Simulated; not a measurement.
**BSiH3 (singlet): wB97M-V, B2PLYP, RKS PBE0, RPA-PBE over a scan of the distance Si1–B2, cc-pVTZ**

How well do these functionals follow the top wave-function level for BSiH3 (singlet) over a scan of the distance Si1–B2?

Method: cc-pVTZ, all electrons in the functionals, frozen cores in the correlation of double hybrids and RPA; program: unnamed code, Gaussian basis.

The runs, in order: wB97M-V, B2PLYP, RKS PBE0, RPA-PBE, at 1.908 Å; 2.129 Å; 2.366 Å; 2.883 Å; 3.870 Å; 5.675 Å.

## Step 1: What is computed

The geometry derives from a PBE0/def2-TZVP stationary point (not a proven minimum). One bond is set to the value named and the two fragments are kept rigid.

5 atoms, charge 0, spin multiplicity 1.

Atoms are counted from 1 here; the program's logs count them from 0.

Bond lengths: Si1–B2 2.129 Å, Si1–H3 1.491 Å, Si1–H4 1.491 Å, Si1–H5 1.491 Å. Angles: B2–Si1–H3 110.0°, B2–Si1–H4 110.0°, B2–Si1–H5 110.0°, H3–Si1–H4 109.0°, H3–Si1–H5 109.0°, H4–Si1–H5 109.0°.

No dispersion term is added; wB97M-V holds VV10 nonlocal correlation.

The geometry shown and the zero of energy belong to the point 2.129 Å. The yardstick, RCCSDT(Q), and other wave-function levels (R restricted, U unrestricted, valence and pair active spaces) come from earlier runs.

## Step 2: wB97M-V, 1.908 Å

The input, in.yaml:

```yaml
crystal:
  periodic: [false, false, false]
  atoms:
    - {symbol: Si, position_ang: [-0.455304, -0.003936, 0.000384]}
    - {symbol: B, position_ang: [1.452624, 0.012557, -0.001226]}
    - {symbol: H, position_ang: [-0.976754, 1.393407, 0.002878]}
    - {symbol: H, position_ang: [-0.957540, -0.710990, 1.213774]}
    - {symbol: H, position_ang: [-0.959620, -0.707433, -1.214210]}
basis:
  gaussian: {orbitals: cc-pVTZ}
magnetization: {spin_polarized: true, initial_magnetization: 0}
hamiltonian: {xc: {name: wB97M-V}}
output: {forces: true, orbitals: {seedname: orbitals}}
```

Run with:

```bash
dft run in.yaml --threads 1 --pin off --events-out ev --progress --plain --max-ram 2560MiB --backend cpu
```

Output, shortened:

```text
Functional definition: wB97M-V
  name "wB97M-V"
  cite "Mardirossian & Head-Gordon, J. Chem. Phys. 144, 214110 (2016) doi:10.1063/1.4952647"
  cite "Becke, J. Chem. Phys. 107, 8554 (1997) doi:10.1063/1.475007"
  cite "Vydrov & Van Voorhis, J. Chem. Phys. 133, 244103 (2010) doi:10.1063/1.3521275"
  # Of w^i u^j: cxij and so on, Table III.
[...]
  gx(w, u) = 1 - cx + cx01*u + cx10*w
  gss(w, u) = css00 + css04*u^4 + css10*w + css20*w^2 + css43*w^4*u^3
  gos(w, u) = cos00 + cos10*w + (cos20 + cos21*u)*w^2 + (cos60 + cos61*u)*w^6
[...]
      + integral(e_c_pw_mod_opposite_spin*gos(b97_w_opposite, b97_u_opposite)) + vv10(b, c)
676 factors; their error is unknown
[...]
reference -8597.03558802 eV, -315.9352305798 hartree; 11, 11 occupied and 95, 95 virtual orbitals, 676 factors
Total energy: -8597.03558802 eV, -315.9352305798 hartree
Atom 0 at    -0.455304    -0.003936     0.000384 Å, force    -3.176262    -0.027426     0.002681 eV/Å
Atom 1 at     1.452624     0.012557    -0.001226 Å, force     3.036396     0.026204    -0.002563 eV/Å
Atom 2 at    -0.976754     1.393407     0.002878 Å, force     0.047262    -0.078440    -0.000155 eV/Å
Atom 3 at    -0.957540    -0.710990     1.213774 Å, force     0.046244     0.039931    -0.068270 eV/Å
Atom 4 at    -0.959620    -0.707433    -1.214210 Å, force     0.046361     0.039731     0.068307 eV/Å
Dipole moment:    -0.437351    -0.003779     0.000369 e Å
```

Wall time 16 s (1 thread of AMD EPYC 7R13, shared host); peak memory 0.35 GiB.

From the report: ⟨S²⟩ of the determinant 0.000 (pure singlet: 0.00).

## Step 3: wB97M-V, 2.129 Å

The input, in.yaml:

```yaml
crystal:
  periodic: [false, false, false]
  atoms:
    - {symbol: Si, position_ang: [-0.512185, -0.004428, 0.000432]}
    - {symbol: B, position_ang: [1.616305, 0.013972, -0.001364]}
    - {symbol: H, position_ang: [-1.033635, 1.392915, 0.002926]}
    - {symbol: H, position_ang: [-1.014422, -0.711482, 1.213822]}
    - {symbol: H, position_ang: [-1.016501, -0.707925, -1.214162]}
basis:
  gaussian: {orbitals: cc-pVTZ}
magnetization: {spin_polarized: true, initial_magnetization: 0}
hamiltonian: {xc: {name: wB97M-V}}
output: {orbitals: {seedname: orbitals}}
```

Launched as before.

Output, shortened:

```text
Functional definition: wB97M-V
  name "wB97M-V"
  cite "Mardirossian & Head-Gordon, J. Chem. Phys. 144, 214110 (2016) doi:10.1063/1.4952647"
  cite "Becke, J. Chem. Phys. 107, 8554 (1997) doi:10.1063/1.475007"
  cite "Vydrov & Van Voorhis, J. Chem. Phys. 133, 244103 (2010) doi:10.1063/1.3521275"
  # Of w^i u^j: cxij and so on, Table III.
[...]
  gx(w, u) = 1 - cx + cx01*u + cx10*w
[...]
      + integral(e_c_pw_mod_opposite_spin*gos(b97_w_opposite, b97_u_opposite)) + vv10(b, c)
676 factors; their error is unknown
154 factors; integrals over basis functions are off by at most 4.4e-5 eV
[...]
mean field -8597.32021482 eV, -315.9456904216 hartree, gradient 1.7e-5 eV, S^2 0.000000; 2 other end points of the search recorded, 0 dependent functions left out
reference -8597.32025667 eV, -315.9456919597 hartree; 11, 11 occupied and 95, 95 virtual orbitals, 676 factors
Total energy: -8597.32025667 eV, -315.9456919597 hartree
```

Wall time 15 s (1 thread of AMD EPYC 7R13, shared host); peak memory 0.35 GiB.

From the report: ⟨S²⟩ of the determinant 0.000 (pure singlet: 0.00).

## Step 4: wB97M-V, 2.366 Å

The input, in.yaml:

```yaml
crystal:
  periodic: [false, false, false]
  atoms:
    - {symbol: Si, position_ang: [-0.573415, -0.004957, 0.000484]}
    - {symbol: B, position_ang: [1.792496, 0.015495, -0.001512]}
    - {symbol: H, position_ang: [-1.094865, 1.392386, 0.002978]}
    - {symbol: H, position_ang: [-1.075651, -0.712011, 1.213874]}
    - {symbol: H, position_ang: [-1.077731, -0.708454, -1.214111]}
basis:
  gaussian: {orbitals: cc-pVTZ}
magnetization: {spin_polarized: true, initial_magnetization: 0}
hamiltonian: {xc: {name: wB97M-V}}
output: {orbitals: {seedname: orbitals}}
```

The command is unchanged.

Output, shortened:

```text
Functional definition: wB97M-V
  name "wB97M-V"
  cite "Mardirossian & Head-Gordon, J. Chem. Phys. 144, 214110 (2016) doi:10.1063/1.4952647"
  cite "Becke, J. Chem. Phys. 107, 8554 (1997) doi:10.1063/1.475007"
  cite "Vydrov & Van Voorhis, J. Chem. Phys. 133, 244103 (2010) doi:10.1063/1.3521275"
  # Of w^i u^j: cxij and so on, Table III.
[...]
  gx(w, u) = 1 - cx + cx01*u + cx10*w
[...]
      + integral(e_c_pw_mod_opposite_spin*gos(b97_w_opposite, b97_u_opposite)) + vv10(b, c)
676 factors; their error is unknown
154 factors; integrals over basis functions are off by at most 6.5e-5 eV
[...]
mean field -8597.12688037 eV, -315.9385855116 hartree, gradient 3.7e-5 eV, S^2 0.000000; 2 other end points of the search recorded, 0 dependent functions left out
reference -8597.12692305 eV, -315.9385870800 hartree; 11, 11 occupied and 95, 95 virtual orbitals, 676 factors
Total energy: -8597.12692305 eV, -315.9385870800 hartree
```

Wall time 13 s (1 thread of AMD EPYC 7R13, shared host); peak memory 0.35 GiB.

From the report: ⟨S²⟩ of the determinant 0.000 (pure singlet: 0.00).

From 2.129 Å: +18.7 kJ/mol.

## Step 5: wB97M-V, 2.883 Å

The input, in.yaml:

```yaml
crystal:
  periodic: [false, false, false]
  atoms:
    - {symbol: Si, position_ang: [-0.706741, -0.006109, 0.000596]}
    - {symbol: B, position_ang: [2.176150, 0.018812, -0.001836]}
    - {symbol: H, position_ang: [-1.228191, 1.391233, 0.003090]}
    - {symbol: H, position_ang: [-1.208978, -0.713164, 1.213986]}
    - {symbol: H, position_ang: [-1.211057, -0.709607, -1.213998]}
basis:
  gaussian: {orbitals: cc-pVTZ}
magnetization: {spin_polarized: true, initial_magnetization: 0}
hamiltonian: {xc: {name: wB97M-V}}
output: {orbitals: {seedname: orbitals}}
```

The command is unchanged.

Output, shortened:

```text
Functional definition: wB97M-V
  name "wB97M-V"
  cite "Mardirossian & Head-Gordon, J. Chem. Phys. 144, 214110 (2016) doi:10.1063/1.4952647"
  cite "Becke, J. Chem. Phys. 107, 8554 (1997) doi:10.1063/1.475007"
  cite "Vydrov & Van Voorhis, J. Chem. Phys. 133, 244103 (2010) doi:10.1063/1.3521275"
  # Of w^i u^j: cxij and so on, Table III.
[...]
  gx(w, u) = 1 - cx + cx01*u + cx10*w
[...]
      + integral(e_c_pw_mod_opposite_spin*gos(b97_w_opposite, b97_u_opposite)) + vv10(b, c)
676 factors; their error is unknown
154 factors; integrals over basis functions are off by at most 1.1e-4 eV
[...]
mean field -8596.16758407 eV, -315.9033320230 hartree, gradient 1.2e-5 eV, S^2 0.000000; 3 other end points of the search recorded, 0 dependent functions left out
reference -8596.16762858 eV, -315.9033336586 hartree; 11, 11 occupied and 95, 95 virtual orbitals, 676 factors
Total energy: -8596.16762858 eV, -315.9033336586 hartree
```

It took 8.5 s on 1 thread of AMD EPYC 7R13, shared host; peak memory 0.29 GiB.

From the report: ⟨S²⟩ of the determinant 0.000 (pure singlet: 0.00).

From 2.129 Å: +111.2 kJ/mol.

## Step 6: wB97M-V, 3.870 Å

The input, in.yaml:

```yaml
crystal:
  periodic: [false, false, false]
  atoms:
    - {symbol: Si, position_ang: [-0.961273, -0.008310, 0.000811]}
    - {symbol: B, position_ang: [2.908581, 0.025143, -0.002454]}
    - {symbol: H, position_ang: [-1.482723, 1.389033, 0.003305]}
    - {symbol: H, position_ang: [-1.463509, -0.715364, 1.214201]}
    - {symbol: H, position_ang: [-1.465589, -0.711807, -1.213783]}
basis:
  gaussian: {orbitals: cc-pVTZ}
magnetization: {spin_polarized: true, initial_magnetization: 0}
hamiltonian: {xc: {name: wB97M-V}}
output: {orbitals: {seedname: orbitals}}
```

Same command.

Output, shortened:

```text
Functional definition: wB97M-V
  name "wB97M-V"
  cite "Mardirossian & Head-Gordon, J. Chem. Phys. 144, 214110 (2016) doi:10.1063/1.4952647"
  cite "Becke, J. Chem. Phys. 107, 8554 (1997) doi:10.1063/1.475007"
  cite "Vydrov & Van Voorhis, J. Chem. Phys. 133, 244103 (2010) doi:10.1063/1.3521275"
  # Of w^i u^j: cxij and so on, Table III.
[...]
  gx(w, u) = 1 - cx + cx01*u + cx10*w
[...]
      + integral(e_c_pw_mod_opposite_spin*gos(b97_w_opposite, b97_u_opposite)) + vv10(b, c)
676 factors; their error is unknown
154 factors; integrals over basis functions are off by at most 1.4e-4 eV
[...]
mean field -8594.91403764 eV, -315.8572650414 hartree, gradient 8.7e-6 eV, S^2 0.794144; 6 other end points of the search recorded, 0 dependent functions left out
reference -8594.91408533 eV, -315.8572667938 hartree; 11, 11 occupied and 95, 95 virtual orbitals, 676 factors
Total energy: -8594.91408533 eV, -315.8572667938 hartree
```

Run time: 23 s. Hardware: 1 thread of AMD EPYC 7R13, shared host; peak memory 0.34 GiB.

From the report: ⟨S²⟩ of the determinant 0.794 (pure singlet: 0.00). The determinant of wB97M-V (⟨S²⟩ 0.79) is far from a pure spin state, so its energy mixes those of several spin states; that is harmless only where they are near-degenerate.

From 2.129 Å: +232.2 kJ/mol.

## Step 7: wB97M-V, 5.675 Å

The input, in.yaml:

```yaml
crystal:
  periodic: [false, false, false]
  atoms:
    - {symbol: Si, position_ang: [-1.426754, -0.012334, 0.001204]}
    - {symbol: B, position_ang: [4.248032, 0.036722, -0.003584]}
    - {symbol: H, position_ang: [-1.948204, 1.385009, 0.003698]}
    - {symbol: H, position_ang: [-1.928991, -0.719388, 1.214594]}
    - {symbol: H, position_ang: [-1.931070, -0.715831, -1.213391]}
basis:
  gaussian: {orbitals: cc-pVTZ}
magnetization: {spin_polarized: true, initial_magnetization: 0}
hamiltonian: {xc: {name: wB97M-V}}
output: {forces: true, orbitals: {seedname: orbitals}}
```

Launched as before.

Output:

```text
Functional definition: wB97M-V
  name "wB97M-V"
  cite "Mardirossian & Head-Gordon, J. Chem. Phys. 144, 214110 (2016) doi:10.1063/1.4952647"
  cite "Becke, J. Chem. Phys. 107, 8554 (1997) doi:10.1063/1.475007"
  cite "Vydrov & Van Voorhis, J. Chem. Phys. 133, 244103 (2010) doi:10.1063/1.3521275"
  # Of w^i u^j: cxij and so on, Table III.
  parameter omega = 0.3/bohr
  parameter cx = 0.15
  parameter cx01 = 1.007
  parameter cx10 = 0.259
  parameter css00 = 0.443
  parameter css04 = -1.437
  parameter css10 = -4.535
  parameter css20 = -3.390
  parameter css43 = 4.278
  parameter cos00 = 1.000
  parameter cos10 = 1.358
  parameter cos20 = 2.924
  parameter cos21 = -8.812
  parameter cos60 = -1.390
  parameter cos61 = 9.142
  parameter b = 6.0
  parameter c = 0.01
  gx(w, u) = 1 - cx + cx01*u + cx10*w
  gss(w, u) = css00 + css04*u^4 + css10*w + css20*w^2 + css43*w^4*u^3
  gos(w, u) = cos00 + cos10*w + (cos20 + cos21*u)*w^2 + (cos60 + cos61*u)*w^6
  exchange = spin_sum(e_x_unif_sr(omega)*gx(b97_w, b97_u_x)) + cx*exact_x_sr(omega) + exact_x_lr(omega)
  correlation = spin_sum(e_c_pw_mod_same_spin*gss(b97_w, b97_u_same))
      + integral(e_c_pw_mod_opposite_spin*gos(b97_w_opposite, b97_u_opposite)) + vv10(b, c)
676 factors; their error is unknown
154 factors; integrals over basis functions are off by at most 1.6e-4 eV
mean field evaluation 1: about -8588.7337 eV, gradient 1.1e1 eV
mean field evaluation 2: about -8357.7604 eV, gradient 1.0e2 eV
mean field evaluation 4: about -8584.0138 eV, gradient 1.8e1 eV
mean field evaluation 8: about -8592.7264 eV, gradient 1.1e-1 eV
mean field evaluation 16: about -8594.6988 eV, gradient 1.9e-2 eV
mean field evaluation 32: about -8592.4284 eV, gradient 7.0e0 eV
mean field -8594.69884997 eV, -315.8493570402 hartree, gradient 1.2e-9 eV, S^2 0.998373; 6 other end points of the search recorded, 0 dependent functions left out
the calculation of the forces begins
reference -8594.69890239 eV, -315.8493589667 hartree; 11, 11 occupied and 95, 95 virtual orbitals, 676 factors
Total energy: -8594.69890239 eV, -315.8493589667 hartree
Atom 0 at    -1.426754    -0.012334     0.001204 Å, force    -0.432604    -0.003753     0.000365 eV/Å
Atom 1 at     4.248032     0.036722    -0.003584 Å, force    -0.015333    -0.000142     0.000013 eV/Å
Atom 2 at    -1.948204     1.385009     0.003698 Å, force     0.150250    -0.110748    -0.000291 eV/Å
Atom 3 at    -1.928991    -0.719388     1.214594 Å, force     0.148760     0.057464    -0.097069 eV/Å
Atom 4 at    -1.931070    -0.715831    -1.213391 Å, force     0.148927     0.057179     0.096982 eV/Å
Dipole moment:     0.071736     0.000619    -0.000061 e Å
```

Run time: 39 s. Hardware: 1 thread of AMD EPYC 7R13, shared host; peak memory 0.32 GiB.

From the report: ⟨S²⟩ of the determinant 0.998 (pure singlet: 0.00). The determinant of wB97M-V (⟨S²⟩ 1.00) is far from a pure spin state, so its energy mixes those of several spin states; that is harmless only where they are near-degenerate.

From 2.129 Å: +252.9 kJ/mol.

(Part 1 of 3 ends here.)
